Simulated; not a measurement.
With PBEsol (plane waves, PAW), BN in the zinc blende structure (F-43m) relaxes to a = 3.605 Å. B has 4 nearest neighbours from 1.56 Å (tetrahedral); N has 4 nearest neighbours from 1.56 Å (tetrahedral). Its formation energy from the elements is -1342 meV/atom, with no fitted shifts.

The Kohn–Sham gap is 4.29 eV (indirect). The valence maximum lies at Γ and the conduction minimum at X (3 equivalent valleys). The screened hybrid HSE06 puts the gap at 5.79 eV. The electron mass is 0.29, 0.29, 0.89 mₑ (principal values).

An equation-of-state fit gives a bulk modulus of 385 GPa. The relaxed-ion elastic constants in GPa are C11 = 792, C12 = 181, C44 = 455. The elastic constants imply a Debye temperature near 1900 K. Perturbation theory gives ε∞ = 4.63. Born charges are B +1.90, N -1.90 e.

Measured, for comparison: gap (eV) 6.20 [room temperature; 300 K; as given in arXiv:1206.3780] against 4.29; HSE06 5.79; a (Å) 3.593 [static lattice; 0 K; as given in Tamar Goldzak, Xiao Wang, Hong-Zhou Ye et al., The Journal of Chemical Physics (2022), arXiv:2208.04865] against 3.605; B₀ (GPa) 410 [static lattice; 0 K; as given in Daniel Mejia-Rodriguez, S. B. Trickey, Physical review. B. (2018), arXiv:1807.09216] against 385. The calculation is for a static lattice.

The PBEsol relaxation kept the symmetry of its start. The references are the lowest solids computed at this level, not always the standard phases (solids in place of the gases).

Potentials: the earlier of the program's two PAW sets. The files were generated under PBE; for other functionals the program regenerates the frozen cores, and for LDA and PBEsol the local potential too.
